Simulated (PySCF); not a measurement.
# fluoroacetonitrile (C₂H₂FN): NMR shifts at several levels of theory, part 1 of 2

How much do the NMR shifts of fluoroacetonitrile (C₂H₂FN) (`N#CCF`) depend on the level of theory, and what does each level cost?

Programs: PySCF 2.14.0, with density-fitted response routines of our own. Each step states its level of theory. These are calculated values for one molecule in the gas phase, unless marked as measured. Atoms are numbered from 0 throughout.

**What was measured.**

University of Colorado NMR facility, 19F NMR Reference Standards reports: ¹⁹F shift of F3 against CFCl3 (phase not stated) -251 ppm.

How close the calculation comes is told below.

## Step 1: The starting structure

6 atoms, charge 0, multiplicity 1; geometry from: MMFF94s.

Bonds of the start (Å): N0–C1 1.16, C1–C2 1.46, C2–F3 1.36, C2–H4 1.09, C2–H5 1.09.

## Step 2: Optimising the geometry at PBE0-D3(BJ)/def2-SVP

Job settings and geometry (Å):

```
{"job": {"xc": "PBE0", "basis": "def2-SVP", "d3": "d3bj", "grid": 1, "kind": "geom"}, "charge": 0, "multiplicity": 1}
N      2.151578     0.101214    -0.006265
C      0.991550     0.037075    -0.001772
C     -0.467707    -0.081217     0.008260
F     -1.026860     1.152691    -0.136918
H     -0.826548    -0.502026     0.951284
H     -0.822013    -0.707738    -0.814588
```

Log:

```text
step   0  E = -231.54326981  max force = 0.015184
step   1  E = -231.54121919  max force = 0.012013
step   2  E = -231.54288025  max force = 0.008242
step   3  E = -231.54400481  max force = 0.004984
step   4  E = -231.54413383  max force = 0.000638
step   5  E = -231.54413704  max force = 0.000212
optimisation converged
```

It took 6.6 s on 1 thread, shared host.

The steps of the relaxation: (the energy doesn't fall at every step)

```
step  energy from step 0 (eV)  largest force component (eV/Å)
   0                   0.0000                          0.7808
   1                   0.0558                          0.6177
   2                   0.0106                          0.4238
   3                  -0.0200                          0.2563
   4                  -0.0235                          0.0328
   5                  -0.0236                          0.0109
```

Close pairs (by a distance rule), those that changed most:

```
 bond  before (Å)  after (Å)  change (Å)
C2–H4       1.093      1.103      +0.010
C2–H5       1.093      1.103      +0.010
N0–C1       1.162      1.156      -0.006
C2–F3       1.362      1.359      -0.003
C1–C2       1.464      1.466      +0.002
```

The end geometry stands in the next job.

```
                         at the end point                 value
  point group (found at 0.08 Å tolerance)                    Cs
rotational constants (GHz, main isotopes)  37.061, 4.789, 4.359
                        dipole moment (D)                  3.14
```

## Step 3: Nuclear shieldings: WP04/pcSseg-2

Job settings and geometry (Å):

```
{"job": {"kind": "nmr", "xc": "WP04", "basis": "pcSseg-2", "pop": false}, "charge": 0, "multiplicity": 1}
N      1.381479    -0.518050    -1.551496
C      0.634446    -0.253433    -0.710020
C     -0.311532     0.079564     0.359268
F     -0.597508     1.408275     0.369231
H      0.130240    -0.215392     1.326187
H     -1.237129    -0.500960     0.206784
```

Method: GIAO WP04/pcSseg-2 NMR shielding, non-relativistic, gas phase.

Log:

```text
coarse grid: 5560 points
cycle   1  E = -236.6387789688  dE =  4.599e-01  |g| = 9.114e-01  |ddm| = 1.653e+00
cycle   2  E = -236.0545954315  dE =  5.842e-01  |g| = 1.910e+00  |ddm| = 1.438e+00
cycle   3  E = -236.7486191730  dE = -6.940e-01  |g| = 3.780e-01  |ddm| = 1.124e+00
cycle   4  E = -236.7769296981  dE = -2.831e-02  |g| = 1.157e-01  |ddm| = 2.291e-01
cycle   5  E = -236.7791538985  dE = -2.224e-03  |g| = 3.072e-02  |ddm| = 7.600e-02
cycle   6  E = -236.7793575348  dE = -2.036e-04  |g| = 3.232e-03  |ddm| = 2.486e-02
cycle   7  E = -236.7793593344  dE = -1.800e-06  |g| = 6.515e-04  |ddm| = 2.108e-03
final grid: 55760 points
cycle   8  E = -236.7852837920  dE = -7.362e-05  |g| = 6.195e-03  |ddm| = 3.424e-02
cycle   9  E = -236.7852744728  dE =  9.319e-06  |g| = 9.623e-03  |ddm| = 7.563e-03
cycle  10  E = -236.7852900367  dE = -1.556e-05  |g| = 2.748e-03  |ddm| = 4.606e-03
cycle  11  E = -236.7852914142  dE = -1.377e-06  |g| = 9.873e-04  |ddm| = 1.668e-03
cycle  12  E = -236.7852915992  dE = -1.851e-07  |g| = 2.544e-04  |ddm| = 5.651e-04
cycle  13  E = -236.7852916102  dE = -1.093e-08  |g| = 4.238e-05  |ddm| = 1.541e-04
cycle  14  E = -236.7852916105  dE = -3.298e-10  |g| = 1.087e-05  |ddm| = 3.646e-05
converged SCF energy = -236.7852916105

GIAO shielding tensors (ppm)
atom      isotropic    diamagn.    paramagn.     s11        s22        s33       span
  0 N      -61.469     327.901    -389.370   -242.168   -216.956    274.715    516.883
  1 C       54.470     263.316    -208.846    -64.908    -64.756    293.074    357.982
  2 C      100.523     238.958    -138.434     70.708     74.672    156.190     85.482
  3 F      416.645     469.071     -52.426    382.831    408.602    458.503     75.671
  4 H       26.877      28.196      -1.320     23.309     26.866     30.455      7.146
  5 H       26.880      28.195      -1.315     23.313     26.865     30.462      7.149
```

It took 7 s on 1 thread, shared host.

Shifts follow as δ = σ(reference) − σ, with reference shieldings (ppm) from runs at the same level and on the same kind of geometry: ¹H TMS 31.61, ¹³C TMS 172.1, ¹⁹F CFCl3 177.3, ¹⁵N NH3 244.7. The references are single molecules in the gas phase, so shifts against H2O, NH3, PH3, H3PO4 or CFCl3 are not on the usual liquid scales and can be off by tens of ppm. Atoms listed in one row are averaged.

```
 atoms                                         environment  σ (ppm)  δ (ppm)  measured
    C1                                      nitrile carbon     54.5    117.6         –
    C2                 sp3 CH2 bonded to F, α to a nitrile    100.5     71.6         –
H4, H5  hydrogen on an sp3 CH2 bonded to F, α to a nitrile    26.88     4.73         –
    N0                                    nitrile nitrogen    -61.5    306.2         –
    F3                           fluorine on an sp3 carbon    416.6   -239.3    -251.0
```

Measured values: University of Colorado NMR facility, 19F NMR Reference Standards, against CFCl3.

## Step 4: Shielding tensors: B97-2/pcSseg-2

Settings changed since step 3:

```diff
@@ -1,2 +1,2 @@
-{"job": {"kind": "nmr", "xc": "WP04", "basis": "pcSseg-2", "pop": false}, "charge": 0, "multiplicity": 1}
+{"job": {"kind": "nmr", "xc": "B97-2", "basis": "pcSseg-2", "pop": false}, "charge": 0, "multiplicity": 1}
 N      1.381479    -0.518050    -1.551496
```

With the program's defaults for keys left out, this is: GIAO B97-2/pcSseg-2 NMR shielding, non-relativistic, gas phase.

Log:

```text
coarse grid: 5560 points
cycle   1  E = -231.9131806427  dE =  4.468e-01  |g| = 6.259e-01  |ddm| = 1.718e+00
cycle   2  E = -231.6561263664  dE =  2.571e-01  |g| = 1.286e+00  |ddm| = 9.686e-01
cycle   3  E = -231.9802790231  dE = -3.242e-01  |g| = 1.910e-01  |ddm| = 7.176e-01
cycle   4  E = -231.9866114841  dE = -6.332e-03  |g| = 6.734e-02  |ddm| = 1.248e-01
cycle   5  E = -231.9874427019  dE = -8.312e-04  |g| = 1.039e-02  |ddm| = 4.005e-02
cycle   6  E = -231.9874647375  dE = -2.204e-05  |g| = 2.162e-03  |ddm| = 9.718e-03
cycle   7  E = -231.9874657326  dE = -9.951e-07  |g| = 4.210e-04  |ddm| = 1.734e-03
final grid: 55760 points
cycle   8  E = -231.9869768922  dE = -5.563e-05  |g| = 5.378e-03  |ddm| = 4.536e-02
cycle   9  E = -231.9869710822  dE =  5.810e-06  |g| = 7.873e-03  |ddm| = 6.125e-03
cycle  10  E = -231.9869803694  dE = -9.287e-06  |g| = 1.515e-03  |ddm| = 4.261e-03
cycle  11  E = -231.9869808142  dE = -4.447e-07  |g| = 4.925e-04  |ddm| = 8.989e-04
cycle  12  E = -231.9869808576  dE = -4.337e-08  |g| = 1.055e-04  |ddm| = 2.348e-04
cycle  13  E = -231.9869808600  dE = -2.478e-09  |g| = 1.715e-05  |ddm| = 6.393e-05
cycle  14  E = -231.9869808601  dE = -5.627e-11  |g| = 2.645e-06  |ddm| = 1.053e-05
converged SCF energy = -231.9869808601

GIAO shielding tensors (ppm)
atom      isotropic    diamagn.    paramagn.     s11        s22        s33       span
  0 N      -50.745     332.338    -383.082   -224.587   -198.487    270.840    495.428
  1 C       63.304     264.623    -201.319    -51.993    -51.497    293.403    345.396
  2 C      114.690     238.560    -123.869     84.706     88.870    170.495     85.789
  3 F      429.649     466.071     -36.422    402.440    407.491    479.017     76.578
  4 H       26.568      27.854      -1.287     22.825     26.548     30.330      7.504
  5 H       26.571      27.853      -1.282     22.829     26.548     30.336      7.507
```

Wall time 7 s (1 thread, shared host).

In short: δ C1 120.2, C2 68.8, N0 310.3, F3 -252.2, H4 4.79 ppm (means over like atoms).

## Step 5: Shielding tensors: BHandHLYP/pcSseg-2

Settings changed since step 4:

```diff
@@ -1,2 +1,2 @@
-{"job": {"kind": "nmr", "xc": "B97-2", "basis": "pcSseg-2", "pop": false}, "charge": 0, "multiplicity": 1}
+{"job": {"kind": "nmr", "xc": "BHandHLYP", "basis": "pcSseg-2", "pop": false}, "charge": 0, "multiplicity": 1}
 N      1.381479    -0.518050    -1.551496
```

Level: GIAO BHandHLYP/pcSseg-2 NMR shielding, non-relativistic, gas phase.

Log:

```text
coarse grid: 5560 points
cycle   1  E = -231.8563760660  dE =  4.982e-01  |g| = 6.517e-01  |ddm| = 1.690e+00
cycle   2  E = -231.7501892697  dE =  1.062e-01  |g| = 1.003e+00  |ddm| = 7.510e-01
cycle   3  E = -231.9436665446  dE = -1.935e-01  |g| = 1.104e-01  |ddm| = 5.061e-01
cycle   4  E = -231.9454115495  dE = -1.745e-03  |g| = 5.979e-02  |ddm| = 7.681e-02
cycle   5  E = -231.9460600826  dE = -6.485e-04  |g| = 7.634e-03  |ddm| = 3.398e-02
cycle   6  E = -231.9460704913  dE = -1.041e-05  |g| = 2.178e-03  |ddm| = 5.850e-03
cycle   7  E = -231.9460715836  dE = -1.092e-06  |g| = 4.812e-04  |ddm| = 1.837e-03
final grid: 55760 points
cycle   8  E = -231.9495594738  dE = -1.783e-05  |g| = 2.319e-03  |ddm| = 1.389e-02
cycle   9  E = -231.9495593822  dE =  9.163e-08  |g| = 2.509e-03  |ddm| = 2.157e-03
cycle  10  E = -231.9495603569  dE = -9.747e-07  |g| = 4.147e-04  |ddm| = 1.103e-03
cycle  11  E = -231.9495603765  dE = -1.965e-08  |g| = 2.929e-04  |ddm| = 3.390e-04
cycle  12  E = -231.9495603930  dE = -1.646e-08  |g| = 4.654e-05  |ddm| = 1.603e-04
cycle  13  E = -231.9495603934  dE = -4.370e-10  |g| = 9.624e-06  |ddm| = 3.632e-05
converged SCF energy = -231.9495603934

GIAO shielding tensors (ppm)
atom      isotropic    diamagn.    paramagn.     s11        s22        s33       span
  0 N      -62.234     329.886    -392.119   -241.603   -212.864    267.766    509.369
  1 C       61.035     264.913    -203.877    -58.075    -57.448    298.629    356.704
  2 C      117.595     235.109    -117.514     87.280     92.918    172.587     85.306
  3 F      437.941     465.845     -27.904    410.876    414.020    488.928     78.052
  4 H       26.732      27.702      -0.969     22.948     26.669     30.581      7.633
  5 H       26.736      27.701      -0.965     22.952     26.668     30.587      7.636
```

Run time: 6.7 s. Hardware: 1 thread, shared host.

In short: δ C1 123.2, C2 66.7, N0 322.0, F3 -235.9, H4 4.71 ppm (means over like atoms).

## Step 6: Nuclear shieldings: CAM-B3LYP/pcSseg-2

Settings changed since step 5:

```diff
@@ -1,2 +1,2 @@
-{"job": {"kind": "nmr", "xc": "BHandHLYP", "basis": "pcSseg-2", "pop": false}, "charge": 0, "multiplicity": 1}
+{"job": {"kind": "nmr", "xc": "CAM-B3LYP", "basis": "pcSseg-2", "pop": false}, "charge": 0, "multiplicity": 1}
 N      1.381479    -0.518050    -1.551496
```

With the program's defaults for keys left out, this is: GIAO CAM-B3LYP/pcSseg-2 NMR shielding, non-relativistic, gas phase.

Log:

```text
coarse grid: 5560 points
cycle   1  E = -231.8818806848  dE =  4.810e-01  |g| = 6.870e-01  |ddm| = 1.683e+00
cycle   2  E = -231.7267406109  dE =  1.551e-01  |g| = 1.158e+00  |ddm| = 8.477e-01
cycle   3  E = -231.9761222197  dE = -2.494e-01  |g| = 1.087e-01  |ddm| = 5.628e-01
cycle   4  E = -231.9775171071  dE = -1.395e-03  |g| = 6.423e-02  |ddm| = 7.581e-02
cycle   5  E = -231.9782484604  dE = -7.314e-04  |g| = 9.062e-03  |ddm| = 3.480e-02
cycle   6  E = -231.9782618676  dE = -1.341e-05  |g| = 2.584e-03  |ddm| = 6.784e-03
cycle   7  E = -231.9782633837  dE = -1.516e-06  |g| = 4.331e-04  |ddm| = 2.231e-03
final grid: 55760 points
cycle   8  E = -231.9830492360  dE = -3.133e-05  |g| = 3.156e-03  |ddm| = 1.679e-02
cycle   9  E = -231.9830488003  dE =  4.357e-07  |g| = 3.717e-03  |ddm| = 2.881e-03
cycle  10  E = -231.9830508174  dE = -2.017e-06  |g| = 4.647e-04  |ddm| = 1.475e-03
cycle  11  E = -231.9830508356  dE = -1.823e-08  |g| = 3.376e-04  |ddm| = 3.878e-04
cycle  12  E = -231.9830508562  dE = -2.055e-08  |g| = 8.633e-05  |ddm| = 1.970e-04
cycle  13  E = -231.9830508577  dE = -1.505e-09  |g| = 1.269e-05  |ddm| = 5.548e-05
cycle  14  E = -231.9830508577  dE = -3.246e-11  |g| = 3.063e-06  |ddm| = 9.850e-06
converged SCF energy = -231.9830508577

GIAO shielding tensors (ppm)
atom      isotropic    diamagn.    paramagn.     s11        s22        s33       span
  0 N      -59.468     330.176    -389.643   -237.660   -209.344    268.602    506.262
  1 C       58.655     263.571    -204.916    -60.517    -59.700    296.183    356.700
  2 C      112.601     234.915    -122.314     80.602     85.971    171.230     90.629
  3 F      434.717     465.802     -31.084    407.935    408.161    488.057     80.122
  4 H       26.494      27.740      -1.246     22.739     26.506     30.237      7.499
  5 H       26.497      27.739      -1.242     22.743     26.505     30.244      7.501
```

It took 9.4 s on 1 thread, shared host.

Key values: δ C1 123.9, C2 70.0, N0 321.3, F3 -248.7, H4 4.84 ppm (means over like atoms).

## Step 7: NMR shieldings: wB97X-D/pcSseg-2

Settings changed since step 6:

```diff
@@ -1,2 +1,2 @@
-{"job": {"kind": "nmr", "xc": "CAM-B3LYP", "basis": "pcSseg-2", "pop": false}, "charge": 0, "multiplicity": 1}
+{"job": {"kind": "nmr", "xc": "wB97X-D", "basis": "pcSseg-2", "pop": false}, "charge": 0, "multiplicity": 1}
 N      1.381479    -0.518050    -1.551496
```

Level: GIAO wB97X-D/pcSseg-2 NMR shielding, non-relativistic, gas phase.

Log:

```text
coarse grid: 5560 points
cycle   1  E = -231.8782714421  dE =  4.930e-01  |g| = 7.181e-01  |ddm| = 1.699e+00
cycle   2  E = -231.7587949333  dE =  1.195e-01  |g| = 1.099e+00  |ddm| = 8.015e-01
cycle   3  E = -231.9843574232  dE = -2.256e-01  |g| = 9.344e-02  |ddm| = 5.252e-01
cycle   4  E = -231.9854063634  dE = -1.049e-03  |g| = 5.754e-02  |ddm| = 6.509e-02
cycle   5  E = -231.9859954374  dE = -5.891e-04  |g| = 8.892e-03  |ddm| = 3.204e-02
cycle   6  E = -231.9860094814  dE = -1.404e-05  |g| = 2.346e-03  |ddm| = 6.910e-03
cycle   7  E = -231.9860108624  dE = -1.381e-06  |g| = 4.567e-04  |ddm| = 2.443e-03
final grid: 55760 points
cycle   8  E = -231.9910012663  dE = -1.177e-04  |g| = 8.966e-03  |ddm| = 4.470e-02
cycle   9  E = -231.9909963765  dE =  4.890e-06  |g| = 1.083e-02  |ddm| = 8.465e-03
cycle  10  E = -231.9910133841  dE = -1.701e-05  |g| = 1.079e-03  |ddm| = 4.541e-03
cycle  11  E = -231.9910135012  dE = -1.171e-07  |g| = 7.996e-04  |ddm| = 8.880e-04
cycle  12  E = -231.9910136283  dE = -1.271e-07  |g| = 8.070e-05  |ddm| = 4.316e-04
cycle  13  E = -231.9910136299  dE = -1.589e-09  |g| = 1.773e-05  |ddm| = 7.493e-05
cycle  14  E = -231.9910136300  dE = -1.350e-10  |g| = 4.653e-06  |ddm| = 2.571e-05
converged SCF energy = -231.9910136300

GIAO shielding tensors (ppm)
atom      isotropic    diamagn.    paramagn.     s11        s22        s33       span
  0 N      -57.968     330.850    -388.818   -236.129   -208.875    271.099    507.229
  1 C       60.825     264.209    -203.385    -56.757    -56.423    295.655    352.412
  2 C      115.038     237.876    -122.837     84.545     88.899    171.671     87.126
  3 F      433.973     464.949     -30.976    407.300    408.762    485.857     78.557
  4 H       26.609      27.675      -1.066     22.863     26.566     30.398      7.535
  5 H       26.612      27.676      -1.064     22.866     26.564     30.404      7.538
```

Wall time 9.2 s (1 thread, shared host).

Key values: δ C1 123.6, C2 69.4, N0 318.0, F3 -247.6, H4 4.75 ppm (means over like atoms).

## Step 8: Shielding tensors: LC-wPBE/pcSseg-2

Settings changed since step 7:

```diff
@@ -1,2 +1,2 @@
-{"job": {"kind": "nmr", "xc": "wB97X-D", "basis": "pcSseg-2", "pop": false}, "charge": 0, "multiplicity": 1}
+{"job": {"kind": "nmr", "xc": "LC-wPBE", "basis": "pcSseg-2", "pop": false}, "charge": 0, "multiplicity": 1}
 N      1.381479    -0.518050    -1.551496
```

Level: GIAO LC-wPBE/pcSseg-2 NMR shielding, non-relativistic, gas phase.

Log:

```text
coarse grid: 5560 points
cycle   1  E = -231.7963459265  dE =  5.151e-01  |g| = 7.479e-01  |ddm| = 1.683e+00
cycle   2  E = -231.7216415871  dE =  7.470e-02  |g| = 1.041e+00  |ddm| = 7.655e-01
cycle   3  E = -231.9145894008  dE = -1.929e-01  |g| = 8.135e-02  |ddm| = 4.743e-01
cycle   4  E = -231.9154596531  dE = -8.703e-04  |g| = 5.151e-02  |ddm| = 5.927e-02
cycle   5  E = -231.9159353307  dE = -4.757e-04  |g| = 1.137e-02  |ddm| = 3.178e-02
cycle   6  E = -231.9159591404  dE = -2.381e-05  |g| = 2.670e-03  |ddm| = 8.117e-03
cycle   7  E = -231.9159611540  dE = -2.014e-06  |g| = 5.845e-04  |ddm| = 3.400e-03
final grid: 55760 points
cycle   8  E = -231.9203288953  dE = -8.426e-05  |g| = 7.827e-03  |ddm| = 3.297e-02
cycle   9  E = -231.9203282250  dE =  6.704e-07  |g| = 8.715e-03  |ddm| = 6.166e-03
cycle  10  E = -231.9203379643  dE = -9.739e-06  |g| = 3.429e-04  |ddm| = 2.992e-03
cycle  11  E = -231.9203379898  dE = -2.557e-08  |g| = 1.965e-04  |ddm| = 5.738e-04
cycle  12  E = -231.9203379968  dE = -6.989e-09  |g| = 1.194e-04  |ddm| = 1.463e-04
cycle  13  E = -231.9203379996  dE = -2.770e-09  |g| = 1.647e-05  |ddm| = 6.778e-05
cycle  14  E = -231.9203379997  dE = -1.177e-10  |g| = 4.671e-06  |ddm| = 3.060e-05
converged SCF energy = -231.9203379997

GIAO shielding tensors (ppm)
atom      isotropic    diamagn.    paramagn.     s11        s22        s33       span
  0 N      -55.809     331.081    -386.890   -234.057   -206.676    273.305    507.362
  1 C       60.246     263.935    -203.688    -58.282    -58.157    297.178    355.460
  2 C      117.459     236.699    -119.241     85.723     90.611    176.043     90.320
  3 F      442.114     464.666     -22.553    412.344    419.389    494.609     82.264
  4 H       26.563      27.881      -1.318     22.800     26.441     30.448      7.648
  5 H       26.566      27.880      -1.314     22.803     26.440     30.454      7.651
```

Run time: 13 s. Hardware: 1 thread, shared host.

This run: δ C1 128.0, C2 70.8, N0 319.9, F3 -238.5, H4 4.75 ppm (means over like atoms).

## Step 9: Shielding tensors: PBE0/STO-3G

Settings changed since step 8:

```diff
@@ -1,2 +1,2 @@
-{"job": {"kind": "nmr", "xc": "LC-wPBE", "basis": "pcSseg-2", "pop": false}, "charge": 0, "multiplicity": 1}
+{"job": {"kind": "nmr", "xc": "PBE0", "basis": "STO-3G", "pop": true}, "charge": 0, "multiplicity": 1}
 N      1.381479    -0.518050    -1.551496
```

Level: GIAO PBE0/STO-3G NMR shielding, non-relativistic, gas phase.

Log:

```text
coarse grid: 5560 points
cycle   1  E = -228.5141203591  dE =  6.248e-01  |g| = 6.354e-01  |ddm| = 3.424e+00
cycle   2  E = -228.1909034193  dE =  3.232e-01  |g| = 1.277e+00  |ddm| = 1.994e+00
cycle   3  E = -228.6316129416  dE = -4.407e-01  |g| = 1.462e-01  |ddm| = 1.377e+00
cycle   4  E = -228.6378006321  dE = -6.188e-03  |g| = 1.719e-02  |ddm| = 1.854e-01
cycle   5  E = -228.6378864421  dE = -8.581e-05  |g| = 2.591e-03  |ddm| = 2.423e-02
cycle   6  E = -228.6378887945  dE = -2.352e-06  |g| = 6.111e-04  |ddm| = 4.504e-03
final grid: 55760 points
cycle   7  E = -228.6186081038  dE = -4.198e-06  |g| = 2.523e-03  |ddm| = 9.715e-03
cycle   8  E = -228.6186083548  dE = -2.510e-07  |g| = 2.396e-03  |ddm| = 6.152e-03
cycle   9  E = -228.6186099570  dE = -1.602e-06  |g| = 7.209e-04  |ddm| = 3.119e-03
cycle  10  E = -228.6186100876  dE = -1.306e-07  |g| = 3.211e-05  |ddm| = 6.814e-04
cycle  11  E = -228.6186100880  dE = -4.032e-10  |g| = 1.096e-05  |ddm| = 6.354e-05
converged SCF energy = -228.6186100880

GIAO shielding tensors (ppm)
atom      isotropic    diamagn.    paramagn.     s11        s22        s33       span
  0 N       62.913     319.963    -257.050    -64.598    -50.115    303.451    368.049
  1 C      143.817     265.428    -121.611     67.546     72.416    291.491    223.945
  2 C      181.747     247.083     -65.337    156.948    166.905    221.386     64.438
  3 F      450.745     451.682      -0.937    405.334    455.903    490.997     85.663
  4 H       29.517      28.960       0.557     25.179     28.018     35.356     10.177
  5 H       29.520      28.958       0.562     25.183     28.015     35.362     10.179
```

It took 1.1 s on 1 thread, shared host.

In short: δ C1 90.9, C2 52.9, N0 231.8, F3 -146.3, H4 3.09 ppm (means over like atoms).

## Step 10: Shielding tensors: PBE0/6-31G

Settings changed since step 9:

```diff
@@ -1,2 +1,2 @@
-{"job": {"kind": "nmr", "xc": "PBE0", "basis": "STO-3G", "pop": true}, "charge": 0, "multiplicity": 1}
+{"job": {"kind": "nmr", "xc": "PBE0", "basis": "6-31G", "pop": true}, "charge": 0, "multiplicity": 1}
 N      1.381479    -0.518050    -1.551496
```

Level: GIAO PBE0/6-31G NMR shielding, non-relativistic, gas phase.

Log:

```text
coarse grid: 5560 points
cycle   1  E = -231.5887065158  dE =  5.385e-01  |g| = 5.980e-01  |ddm| = 2.545e+00
cycle   2  E = -231.3463359027  dE =  2.424e-01  |g| = 1.236e+00  |ddm| = 1.583e+00
cycle   3  E = -231.6615485119  dE = -3.152e-01  |g| = 1.733e-01  |ddm| = 1.061e+00
cycle   4  E = -231.6670296103  dE = -5.481e-03  |g| = 4.184e-02  |ddm| = 1.465e-01
cycle   5  E = -231.6673973463  dE = -3.677e-04  |g| = 5.660e-03  |ddm| = 4.271e-02
cycle   6  E = -231.6674062151  dE = -8.869e-06  |g| = 9.396e-04  |ddm| = 7.864e-03
final grid: 55760 points
cycle   7  E = -231.6485530251  dE = -9.757e-06  |g| = 5.605e-03  |ddm| = 1.209e-02
cycle   8  E = -231.6485498646  dE =  3.160e-06  |g| = 7.269e-03  |ddm| = 1.069e-02
cycle   9  E = -231.6485598703  dE = -1.001e-05  |g| = 1.028e-03  |ddm| = 5.880e-03
cycle  10  E = -231.6485600432  dE = -1.729e-07  |g| = 4.711e-04  |ddm| = 1.040e-03
cycle  11  E = -231.6485600912  dE = -4.799e-08  |g| = 4.670e-05  |ddm| = 3.541e-04
cycle  12  E = -231.6485600916  dE = -3.836e-10  |g| = 1.922e-05  |ddm| = 5.886e-05
converged SCF energy = -231.6485600916

GIAO shielding tensors (ppm)
atom      isotropic    diamagn.    paramagn.     s11        s22        s33       span
  0 N      -21.281     332.490    -353.771   -184.157   -158.770    279.083    463.240
  1 C       85.336     265.203    -179.867    -20.143    -19.057    295.207    315.350
  2 C      134.877     241.130    -106.253    109.521    111.200    183.909     74.388
  3 F      438.625     467.138     -28.513    412.628    417.417    485.829     73.202
  4 H       27.528      26.618       0.910     23.430     27.505     31.648      8.218
  5 H       27.531      26.616       0.914     23.434     27.506     31.653      8.220
```

Run time: 2.3 s. Hardware: 1 thread, shared host.

In short: δ C1 114.2, C2 64.7, N0 282.0, F3 -261.3, H4 5.08 ppm (means over like atoms).

(Continued in part 2 of 2.)
